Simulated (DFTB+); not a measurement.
DFTB+ input (SCC-DFTB): The folder sk holds the Slater-Koster set scc that CP2K ships.

```
Geometry = xyzFormat {
8

C     -0.13468339    -1.70254242    -0.01346726
C      0.62070568    -0.59582440    -0.00184907
C      0.02614069     0.67530082     0.00522470
H     -1.21651456    -1.66781317    -0.01784364
H      0.33619508    -2.67690930    -0.01882473
H      1.70529948    -0.60535527     0.00272993
N     -0.43629138     1.72086322     0.01115740
H     -0.84391818     2.64243120     0.01638639
}
Hamiltonian = DFTB {
  SCC = Yes
  SCCTolerance = 1e-8
  MaxSCCIterations = 300
  Charge = 1
  SlaterKosterFiles = Type2FileNames {
    Prefix = "sk/"
    Separator = ""
    Suffix = ".spl"
    LowerCaseTypeName = Yes
  }
  MaxAngularMomentum {
    C = "p"
    H = "s"
    N = "p"
  }
  Filling = Fermi { Temperature [K] = 0 }
}
ParserOptions { ParserVersion = 14 }
```

Output:

```
|===============================================================================
|
|  DFTB+ development version
|
|  Copyright (C) 2006 - 2025  DFTB+ developers group
|
|===============================================================================
|
|  When publishing results obtained with DFTB+, please cite the following
|  reference:
|
|    Recent Developments in DFTB+, a Software Package for Efficient Atomistic
|    Quantum Mechanical Simulations, J. Phys. Chem. A 129, 5373−5390 (2025).
|    [https://doi.org/10.1021/acs.jpca.5c01146]
|
|  You should also cite additional publications crediting the parametrization
|  data you use. Please consult the documentation of the SK-files for the
|  references.
|
|===============================================================================

Reading input file 'dftb_in.hsd'
Parser version: 14

--------------------------------------------------------------------------------
Reading SK-files:
./sk/cc.spl
./sk/ch.spl
./sk/cn.spl
./sk/hh.spl
./sk/hn.spl
./sk/nn.spl
Done.

Processed input in HSD format written to 'dftb_pin.hsd'

Starting initialization...
--------------------------------------------------------------------------------
WARNING!
-> Dipole printed for a charged system : origin dependent quantity
Mode:                        Static calculation
Self consistent charges:     Yes
SCC-tolerance:                 0.100000E-07
Max. scc iterations:                    300
Shell resolved Hubbard:      No
Spin polarisation:           No
Nr. of up electrons:            10.000000
Nr. of down electrons:          10.000000
Periodic boundaries:         No
Electronic solver:           Relatively robust
Mixer:                       Broyden mixer
Mixing parameter:                  0.200000
Nr. of chrg. vec. in memory:            300
Max. SCC-cycles:                        300
Electronic temperature:              0.100000E-07 H      0.272114E-06 eV
Initial charges:             Set automatically (system chrg:   0.100E+01)
Included shells:             C:  s, p
                             H:  s
                             N:  s, p
Extra options:
                             Mulliken analysis

--------------------------------------------------------------------------------

***  Geometry step: 0

 iSCC Total electronic   Diff electronic      SCC error
    1   -0.91869355E+01    0.00000000E+00    0.40076297E+00
    2   -0.91944552E+01   -0.91869355E+01    0.27801835E+00
    3   -0.91984314E+01   -0.75197420E-02    0.15452355E+00
    4   -0.91989981E+01   -0.39761860E-02    0.14267612E-01
    5   -0.91989994E+01   -0.56671557E-03    0.48737436E-02
    6   -0.91990024E+01   -0.12582330E-05    0.95557563E-03
    7   -0.91990024E+01   -0.30607286E-05    0.12818197E-03
    8   -0.91990024E+01   -0.25305399E-07    0.84206808E-04
    9   -0.91990024E+01   -0.48066440E-09    0.40935866E-05
   10   -0.91990024E+01   -0.58843419E-09    0.12993191E-05
   11   -0.91990024E+01   -0.74962259E-12    0.32937709E-06
   12   -0.91990024E+01   -0.74606987E-13    0.18186412E-07
>> Charges saved for restart in charges.bin
   13   -0.91990024E+01   -0.35527137E-14    0.19406698E-12

Total Energy:                       -8.6871956459 H         -236.3906 eV
Extrapolated to 0K:                 -8.6871956459 H         -236.3906 eV
Total Mermin free energy:           -8.6871956459 H         -236.3906 eV
Force related energy:               -8.6871956459 H         -236.3906 eV

 Fermi distribution function

Calculation with static geometry

********************************************************************************
 iSCC Total electronic   Diff electronic      SCC error
   13   -0.91990024E+01   -0.35527137E-14    0.19406698E-12
********************************************************************************

 Total charge:     1.00000000

 Atomic gross charges (e)
 Atom           Charge
    1      -0.02361280
    2      -0.08262470
    3       0.34654817
    4       0.13137739
    5       0.14985537
    6       0.16795501
    7      -0.01564101
    8       0.32614258

Nr. of electrons (up):     20.00000000
Atom populations (up)
 Atom       Population
    1       4.02361280
    2       4.08262470
    3       3.65345183
    4       0.86862261
    5       0.85014463
    6       0.83204499
    7       5.01564101
    8       0.67385742

l-shell populations (up)
 Atom Sh.   l       Population
    1   1   0       1.28075883
    1   2   1       2.74285398
    2   1   0       1.18644360
    2   2   1       2.89618111
    3   1   0       1.17125471
    3   2   1       2.48219712
    4   1   0       0.86862261
    5   1   0       0.85014463
    6   1   0       0.83204499
    7   1   0       1.37349087
    7   2   1       3.64215015
    8   1   0       0.67385742

Orbital populations (up)
 Atom Sh.   l   m       Population  Label
    1   1   0   0       1.28075883  s
    1   2   1  -1       0.96799495  p_y
    1   2   1   0       0.79369898  p_z
    1   2   1   1       0.98116004  p_x
    2   1   0   0       1.18644360  s
    2   2   1  -1       0.84581046  p_y
    2   2   1   0       1.08563253  p_z
    2   2   1   1       0.96473811  p_x
    3   1   0   0       1.17125471  s
    3   2   1  -1       0.87046681  p_y
    3   2   1   0       0.81576989  p_z
    3   2   1   1       0.79596042  p_x
    4   1   0   0       0.86862261  s
    5   1   0   0       0.85014463  s
    6   1   0   0       0.83204499  s
    7   1   0   0       1.37349087  s
    7   2   1  -1       1.09546527  p_y
    7   2   1   0       1.30488881  p_z
    7   2   1   1       1.24179606  p_x
    8   1   0   0       0.67385742  s

Fermi level:                        -0.4233648570 H          -11.5203 eV
Band energy:                       -14.2658478435 H         -388.1935 eV
TS:                                  0.0000000000 H            0.0000 eV
Band free energy (E-TS):           -14.2658478435 H         -388.1935 eV
Extrapolated E(0K):                -14.2658478435 H         -388.1935 eV
Input / Output electrons (q):     20.0000000000     20.0000000000

Energy H0:                          -9.3222476800 H         -253.6713 eV
Energy SCC:                          0.1232452319 H            3.3537 eV
Total Electronic energy:            -9.1990024481 H         -250.3176 eV
Repulsive energy:                    0.5118068022 H           13.9270 eV
Total energy:                       -8.6871956459 H         -236.3906 eV
Extrapolated to 0:                  -8.6871956459 H         -236.3906 eV
Total Mermin free energy:           -8.6871956459 H         -236.3906 eV
Force related energy:               -8.6871956459 H         -236.3906 eV

Non-constrained calculation

SCC converged

Warning: dipole moment is not defined absolutely!
Dipole moment:   -0.24658704    0.82470394    0.00518625 au
Dipole moment:   -0.62676180    2.09618849    0.01318212 Debye
```

The dipole moment of an ion depends on the origin.
